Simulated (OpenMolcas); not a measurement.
# C3H6 (propene) at HF/cc-pVTZ (RICD fitting)

Aim: a single-point energy of C3H6 (propene). 

The results are computed with OpenMolcas 26.06.

11 further runs of the same task are left out: 11 set aside as unsound or not needed.

**The experiment to reproduce.**

From NIST CCCBDB, for the gas: dipole moment 0.36 D.

The runs below are set against these values where they give the same quantity.

## (1) The system as given

C3H6: 9 atoms, total charge 0, spin state singlet. SMILES: `C=CC`. The coordinates come from a PBE0-D4/def2-TZVP relaxation.

Bond lengths: C1–C2 1.325 Å, C2–C3 1.490 Å, C1–H4 1.086 Å, C1–H5 1.084 Å, C2–H6 1.088 Å, C3–H7 1.095 Å, C3–H8 1.095 Å, C3–H9 1.092 Å. Some angles: C1–C2–C3 125.1°, C1–C2–H6 118.7°, C3–C2–H6 116.2°, C2–C1–H4 121.4°, C2–C1–H5 121.6°, C2–C3–H7 111.0°, C2–C3–H8 111.0°, C2–C3–H9 111.5°, H4–C1–H5 117.0°, H7–C3–H8 106.6°.

## (2) The energy at HF/cc-pVTZ (RICD fitting)

Input file job.inp:

```
* C3H6 Hartree-Fock
&GATEWAY
BasLib
$CurrDir
Coord
9
angstrom
C       -1.129400       0.554100      -0.580200
C        0.157600       0.266300      -0.447400
C        0.744900      -0.543600       0.656400
H       -1.864800       0.202700       0.137400
H       -1.495500       1.149800      -1.408200
H        0.857000       0.641500      -1.192300
H        1.261600      -1.425300       0.264300
H        1.490400       0.033400       1.212800
H       -0.021900      -0.879100       1.357300
Basis
cc-pVTZ
Group
NoSym
RICD
&SEWARD
&SCF
Thresholds
1e-07 0.0001 0.0001 0.001
PrOrbitals
0
```

The basis set cc-pVTZ is read from a file made from the Basis Set Exchange's data (not shown).

Run with:

```
$ export MOLCAS_MEM=1860
$ pymolcas job.inp > job.log
```

The program printed:

```text
--- Start Module: gateway ---
[...]
--- Stop Module: gateway /rc=_RC_ALL_IS_WELL_ ---
--- Start Module: seward ---
[...]
      Basis functions          174
--- Stop Module: seward /rc=_RC_ALL_IS_WELL_ ---
[...]
--- Start Module: scf ---
[...]
       Convergence after   9 Iterations
[...]
::    Total SCF energy                               -117.1164007497
[...]
      Total spin, S                                     0.0000000000
[...]
      Total electronic charge=   24.000000
      Total            charge=   -0.000000
[...]
      Dipole Moment (debye):
      Origin of the operator (angstrom)=   -0.0593    0.0724   -0.0970
                   X=  3.3818E-01               Y= -1.4482E-01               Z=  1.4139E-01           Total=  3.9411E-01
      Quadrupole Moment (debye*angstrom):
[...]
--- Stop Module: scf /rc=_RC_ALL_IS_WELL_ ---
[...]
```

It took 15 s on 1 thread of Intel Xeon Platinum 8259CL at 2.50GHz (Skylake/Cascade Lake), shared host; peak memory 0.14 GiB.

## (3) Outcome

At HF/cc-pVTZ (RICD fitting):

| quantity | value |
| --- | --- |
| total energy | -117.11640 Eh |
| dipole moment | 0.39 D |
| HOMO energy | -9.78 eV |
| LUMO energy | 4.01 eV |
| HOMO–LUMO gap | 13.80 eV |

The measured dipole moment is 0.36 D (NIST CCCBDB); the computed value is 0.03 D (9 %) too high.
